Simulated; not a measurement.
# CH₂Li (doublet): from Hartree-Fock to the top rungs at distance C1–Li2 = 1.716 Å, 6-31G, part 2 of 2

Gaussian basis; 6-31G, core rule «outside noble gas», up to 2 orbitals frozen. The steps go on from the part before.

### 9 CCSDTQ on ROHF

Input file in.yaml:

```yaml
crystal:
  periodic: [false, false, false]
  atoms:
    - {symbol: C, position_ang: [0.000000, 0.000000, 0.504116]}
    - {symbol: Li, position_ang: [0.000000, 0.000000, -1.211884]}
    - {symbol: H, position_ang: [0.000000, 0.876160, 1.169171]}
    - {symbol: H, position_ang: [0.000000, -0.876160, 1.169171]}
basis:
  gaussian: {orbitals: 6-31G}
magnetization: {spin_polarized: false, initial_magnetization: 1}
correlation: {method: ccsdtq, electrons: outside_noble_gas}
```

On the command line:

```console
$ dft run in.yaml --threads 1 --pin off --events-out ev --progress --plain --max-ram 2393MiB
```

Log:

```text
Functional definition: HF
  name "HF"
  cite "Fock, Z. Phys. 61, 126 (1930) doi:10.1007/BF01340294"
  parent pbe
  exchange = exact_x
  correlation = 0
498 factors; integrals over basis functions are off by at most 1.3e-7 eV
mean field evaluation 1: about -1260.6757 eV, gradient 1.9e1 eV
mean field evaluation 2: about -1260.6974 eV, gradient 1.9e1 eV
mean field evaluation 4: about -1261.6148 eV, gradient 6.8e0 eV
mean field evaluation 8: about -1261.7988 eV, gradient 4.2e-2 eV
mean field evaluation 16: about -1261.7408 eV, gradient 2.2e0 eV
mean field evaluation 32: about -1259.0990 eV, gradient 6.9e-1 eV
mean field evaluation 64: about -1257.0753 eV, gradient 1.9e-4 eV
mean field -1261.79829468 eV, -46.3702320520 hartree, gradient 1.7e-6 eV, S^2 0.750000; 2 other end points of the search recorded, 0 dependent functions left out
mean field evaluation 96: about -1258.0931 eV, gradient 1.5e-1 eV
determinant -1261.79829468 eV, -46.3702320520 hartree, with singles and doubles -1264.41268266 eV, -46.4663090380 hartree
determinant -1259.20784268 eV, -46.2750346968 hartree, with singles and doubles -1261.56442970 eV, -46.3616376723 hartree
determinant -1259.10724303 eV, -46.2713377277 hartree, with singles and doubles -1261.88866010 eV, -46.3735529199 hartree
2 core orbitals not correlated: weight in the atoms' cores, before any rotation towards them, 1.000 or more for the frozen orbitals, at most 0.000 for the correlated occupied ones
reference -1261.79829468 eV, -46.3702320520 hartree; 4, 3 occupied and 16, 17 virtual orbitals, 498 factors
second order -2.14501019 eV of doubles, -0.02526762 eV of singles
cycle   1  -2.46031786 eV  change   -2.9e-1 eV  update   5.2e-2
cycle   2  -2.63268181 eV  change   -1.7e-1 eV  update   2.3e-2
cycle   3  -2.67175161 eV  change   -3.9e-2 eV  update   1.3e-2
cycle   4  -2.66835853 eV  change    3.4e-3 eV  update   6.2e-3
cycle   5  -2.66937329 eV  change   -1.0e-3 eV  update   4.0e-3
cycle   6  -2.67106107 eV  change   -1.7e-3 eV  update   2.2e-3
cycle   7  -2.67072168 eV  change    3.4e-4 eV  update   1.5e-3
cycle   8  -2.67089781 eV  change   -1.8e-4 eV  update   9.2e-4
cycle   9  -2.67136248 eV  change   -4.6e-4 eV  update   7.3e-4
cycle  10  -2.67119873 eV  change    1.6e-4 eV  update   3.9e-4
cycle  11  -2.67129828 eV  change   -1.0e-4 eV  update   4.1e-4
cycle  12  -2.67131952 eV  change   -2.1e-5 eV  update   2.2e-4
cycle  13  -2.67132744 eV  change   -7.9e-6 eV  update   1.0e-4
cycle  14  -2.67134293 eV  change   -1.5e-5 eV  update   7.4e-5
cycle  15  -2.67135126 eV  change   -8.3e-6 eV  update   2.1e-5
cycle  16  -2.67135254 eV  change   -1.3e-6 eV  update   5.5e-6
cycle  17  -2.67135297 eV  change   -4.3e-7 eV  update   3.0e-6
cycle  18  -2.67135297 eV  change   8.8e-10 eV  update   2.0e-6
cycle  19  -2.67135293 eV  change    4.3e-8 eV  update   1.5e-6
cycle  20  -2.67135304 eV  change   -1.1e-7 eV  update   8.1e-7
Total energy: -1264.46964772 eV, -46.4684024654 hartree
```

It took 20 s on 1 thread of AMD EPYC 7B13, shared host.

From the report: correlation -2.6714 eV; T1 0.022; largest double amplitude 0.04.

### 10 CASSCF and MRCISD+Q, 3 electrons in 3 orbitals

Edit in.yaml of step 9 so:

```diff
@@ -10,2 +10,2 @@
 magnetization: {spin_polarized: false, initial_magnetization: 1}
-correlation: {method: ccsdtq, electrons: outside_noble_gas}
+correlation: {method: fic_mrcisd_q, electrons: outside_noble_gas, active_space: {window: {electrons: 3, orbitals: 3}}}
```

Launched as before.

Log:

```text
Functional definition: HF
  name "HF"
  cite "Fock, Z. Phys. 61, 126 (1930) doi:10.1007/BF01340294"
  parent pbe
  exchange = exact_x
  correlation = 0
317 factors; integrals over basis functions are off by at most 2.7e-4 eV
mean field evaluation 1: about -1260.6757 eV, gradient 1.9e1 eV
mean field evaluation 2: about -1260.6973 eV, gradient 1.9e1 eV
mean field evaluation 4: about -1261.6148 eV, gradient 6.8e0 eV
mean field evaluation 8: about -1261.7988 eV, gradient 4.2e-2 eV
mean field -1261.79827443 eV, -46.3702313079 hartree, gradient 1.7e-6 eV, S^2 0.750000; 0 other end points of the search recorded, 0 dependent functions left out
reference -1261.79827443 eV, -46.3702313079 hartree; 6, 5 occupied and 16, 17 virtual orbitals, 317 factors
state -1262.25271472 eV, -46.3869316803 hartree
contracted CI cycle   1: correlation 0.00000000 eV, 0.0000000000 hartree, residual 1.11e1 eV
contracted CI cycle   2: correlation -1.98929289 eV, -0.0731051652 hartree, residual 2.25e0 eV
contracted CI cycle   3: correlation -2.09171416 eV, -0.0768690775 hartree, residual 6.79e-1 eV
contracted CI cycle   4: correlation -2.10318957 eV, -0.0772907912 hartree, residual 2.19e-1 eV
contracted CI cycle   5: correlation -2.10471711 eV, -0.0773469272 hartree, residual 1.06e-1 eV
contracted CI cycle   6: correlation -2.10504844 eV, -0.0773591034 hartree, residual 5.05e-2 eV
contracted CI cycle   7: correlation -2.10511247 eV, -0.0773614565 hartree, residual 1.90e-2 eV
contracted CI cycle   8: correlation -2.10512100 eV, -0.0773617697 hartree, residual 6.56e-3 eV
contracted CI cycle   9: correlation -2.10512204 eV, -0.0773618081 hartree, residual 2.37e-3 eV
contracted CI cycle  10: correlation -2.10512218 eV, -0.0773618133 hartree, residual 8.71e-4 eV
state -1262.25271472 eV, -46.3869316803 hartree; corrected -1264.45527172 eV, -46.4678741572 hartree
state -1262.09383820 eV, -46.3810930758 hartree
contracted CI cycle   1: correlation 0.00000000 eV, 0.0000000000 hartree, residual 1.16e1 eV
contracted CI cycle   2: correlation -2.12218353 eV, -0.0779888064 hartree, residual 2.54e0 eV
contracted CI cycle   3: correlation -2.24368184 eV, -0.0824537868 hartree, residual 6.53e-1 eV
contracted CI cycle   4: correlation -2.25318829 eV, -0.0828031425 hartree, residual 1.89e-1 eV
contracted CI cycle   5: correlation -2.25395737 eV, -0.0828314055 hartree, residual 5.57e-2 eV
contracted CI cycle   6: correlation -2.25403903 eV, -0.0828344065 hartree, residual 2.09e-2 eV
contracted CI cycle   7: correlation -2.25404963 eV, -0.0828347960 hartree, residual 7.69e-3 eV
contracted CI cycle   8: correlation -2.25405118 eV, -0.0828348529 hartree, residual 2.55e-3 eV
contracted CI cycle   9: correlation -2.25405133 eV, -0.0828348586 hartree, residual 7.96e-4 eV
state -1262.09383820 eV, -46.3810930758 hartree; corrected -1264.45325835 eV, -46.4678001671 hartree
state -1262.25271472 eV, -46.3869316803 hartree; corrected -1264.45527172 eV, -46.4678741572 hartree
Total energy: -1264.45527172 eV, -46.4678741572 hartree
```

Wall time 0.57 s (1 thread of AMD EPYC 7B13, shared host).

From the report: 5 determinants; active occupations 1.98, 1.00, 0.02.

### 11 CASSCF and NEVPT2, 3 electrons in 3 orbitals

Edit in.yaml of step 10 so:

```diff
@@ -10,2 +10,2 @@
 magnetization: {spin_polarized: false, initial_magnetization: 1}
-correlation: {method: fic_mrcisd_q, electrons: outside_noble_gas, active_space: {window: {electrons: 3, orbitals: 3}}}
+correlation: {method: sc_nevpt2, electrons: outside_noble_gas, active_space: {window: {electrons: 3, orbitals: 3}}}
```

Launched as before.

Log:

```text
Functional definition: HF
  name "HF"
  cite "Fock, Z. Phys. 61, 126 (1930) doi:10.1007/BF01340294"
  parent pbe
  exchange = exact_x
  correlation = 0
317 factors; integrals over basis functions are off by at most 2.7e-4 eV
mean field evaluation 1: about -1260.6757 eV, gradient 1.9e1 eV
mean field evaluation 2: about -1260.6973 eV, gradient 1.9e1 eV
mean field evaluation 4: about -1261.6148 eV, gradient 6.8e0 eV
mean field evaluation 8: about -1261.7988 eV, gradient 4.2e-2 eV
mean field -1261.79827443 eV, -46.3702313079 hartree, gradient 1.7e-6 eV, S^2 0.750000; 0 other end points of the search recorded, 0 dependent functions left out
reference -1261.79827443 eV, -46.3702313079 hartree; 6, 5 occupied and 16, 17 virtual orbitals, 317 factors
state -1262.25271472 eV, -46.3869316803 hartree
state -1262.25271472 eV, -46.3869316803 hartree; corrected -1264.03488403 eV, -46.4524251945 hartree
state -1262.09383820 eV, -46.3810930758 hartree
state -1262.09383820 eV, -46.3810930758 hartree; corrected -1264.04959475 eV, -46.4529658035 hartree
state -1262.09383820 eV, -46.3810930758 hartree; corrected -1264.04959475 eV, -46.4529658035 hartree
the orbitals are reached from a further start. From the first start the search ends at -1262.25271375 eV, -46.3869316448 hartree
WARN: the results are in doubt because another end's mean lies 0.159 eV lower, and its corrected mean 0.015 eV higher
Total energy: -1264.04959475 eV, -46.4529658035 hartree
In doubt: another end's mean lies 0.159 eV lower, and its corrected mean 0.015 eV higher
```

It took 0.3 s on 1 thread of AMD EPYC 7B13, shared host.

From the report: 5 determinants; active occupations 1.98, 1.00, 0.02. The program marks this result as in doubt; its last lines say why.

### 12 Full CI

Edit in.yaml of step 11 so:

```diff
@@ -10,2 +10,2 @@
 magnetization: {spin_polarized: false, initial_magnetization: 1}
-correlation: {method: sc_nevpt2, electrons: outside_noble_gas, active_space: {window: {electrons: 3, orbitals: 3}}}
+correlation: {method: fci, electrons: outside_noble_gas}
```

The command is unchanged.

Log:

```text
Functional definition: HF
  name "HF"
  cite "Fock, Z. Phys. 61, 126 (1930) doi:10.1007/BF01340294"
  parent pbe
  exchange = exact_x
  correlation = 0
498 factors; integrals over basis functions are off by at most 1.3e-7 eV
mean field evaluation 1: about -1260.6757 eV, gradient 1.9e1 eV
mean field evaluation 2: about -1260.6974 eV, gradient 1.9e1 eV
mean field evaluation 4: about -1261.6148 eV, gradient 6.8e0 eV
mean field evaluation 8: about -1261.7988 eV, gradient 4.2e-2 eV
mean field -1261.79829468 eV, -46.3702320520 hartree, gradient 1.7e-6 eV, S^2 0.750000; 0 other end points of the search recorded, 0 dependent functions left out
mean field evaluation 16: about -1260.6386 eV, gradient 1.4e1 eV
mean field evaluation 32: about -1258.2544 eV, gradient 1.1e0 eV
2 core orbitals not correlated: weight in the atoms' cores, before any rotation towards them, 1.000 or more for the frozen orbitals, at most 0.000 for the correlated occupied ones
reference -1261.79829468 eV, -46.3702320520 hartree; 4, 3 occupied and 16, 17 virtual orbitals, 498 factors
state -1264.46981934 eV, -46.4684087724 hartree
Total energy: -1264.46981934 eV, -46.4684087724 hartree
```

Run time: 8.5 s. Hardware: 1 thread of AMD EPYC 7B13, shared host.

From the report: 1,370,468 determinants, symmetry B1.

### 13 Natural occupations

Natural occupations of the FCI state about the gap (report; correlated orbitals 1 to 10): 1.975, 1.964, 1.960, 0.988, 0.028, 0.027, 0.024, 0.014, 0.008, 0.005. The count of effectively unpaired electrons, Σ n²(2 − n)², is 1.02; a single determinant of this spin has 1.

### 14 All levels against the top one

The yardstick is full CI for this spin, exact in this basis with these frozen cores. Rows without a time are mean-field rows or come out of runs for another level: lower rungs of the coupled-cluster runs, CASSCF and MRCISD of the multireference runs, or the Hartree-Fock search.

Differences are taken before rounding.

```tsv
method	energy from the lowest ROHF (kJ/mol)	from FCI (kJ/mol)	time
ROHF	0.0	+257.8	
UHF	-4.6	+253.2	
RMP2	-209.4	+48.4	
UMP2	-210.4	+47.4	
CISD	-243.3	+14.4	0.48 s
RCCSD	-252.3	+5.4	
UCCSD	-252.4	+5.4	
RCCSD(T)	-256.6	+1.2	0.54 s
UCCSD(T)	-256.6	+1.2	0.7 s
BCCD(T)	-256.5	+1.3	0.64 s
RCCSDT	-257.4	+0.4	
UCCSDT	-257.4	+0.3	
RCCSDT(Q)	-257.7	0.0	2.8 s
UCCSDT(Q)	-257.8	0.0	2.8 s
RCCSDTQ	-257.7	0.0	20 s
CASSCF pair	-43.8	+213.9	
MRCISD pair	-247.0	+10.8	
MRCISD+Q pair	-256.4	+1.4	0.57 s
FCI	-257.8	0	8.5 s
```

Among the levels timed on like hardware and quicker than the yardstick, those that no quicker one beats, quickest first: CISD (0.48 s, +14.4 kJ/mol); RCCSD(T) (0.54 s, +1.2 kJ/mol); UCCSD(T) (0.7 s, +1.2 kJ/mol); UCCSDT(Q) (2.8 s, 0.0 kJ/mol); RCCSDT(Q) (2.8 s, 0.0 kJ/mol). Runs this short are mostly start-up, so their order is noise.

Not comparable, so not listed: CASSCF and NEVPT2, 3 electrons in 3 orbitals (they don't share determinant, frozen orbitals or solution with the rows shown, or repeat one).

### 15 Outcome

The summary covers parts 1 to 2.

| quantity | value |
| --- | --- |
| FCI from the ROHF energy | -2.6715 eV |
| RMP2 from FCI | +48.4 kJ/mol |
| UMP2 from FCI | +47.4 kJ/mol |
| RCCSD from FCI | +5.4 kJ/mol |
| RCCSD(T) from FCI | +1.2 kJ/mol |
| UCCSD(T) from FCI | +1.2 kJ/mol |
| RCCSDT(Q) from FCI | 0.0 kJ/mol |
| UCCSDT(Q) from FCI | 0.0 kJ/mol |
| MRCISD+Q pair from FCI | +1.4 kJ/mol |
| levels within 1 kcal/mol (43 meV) | RCCSD(T), UCCSD(T), BCCD(T), RCCSDT, UCCSDT, RCCSDT(Q), UCCSDT(Q), RCCSDTQ, MRCISD+Q pair |
| T1 diagnostic | 0.022 |
| effectively unpaired electrons | 1.02 |

In words: RCCSD(T) lands +1.2 kJ/mol from the yardstick (0.5 % of the correlation energy). One determinant dominates. These misses are within one basis, not against nature; the frozen cores of restricted and unrestricted runs differ, which can shift their rows.

Levels on UHF freeze UHF's core orbitals, full CI those of ROHF, so the U rows can settle a little off it for that reason alone.

With open shells the CI space here admits some higher excitations, so it is larger than plain CISD.
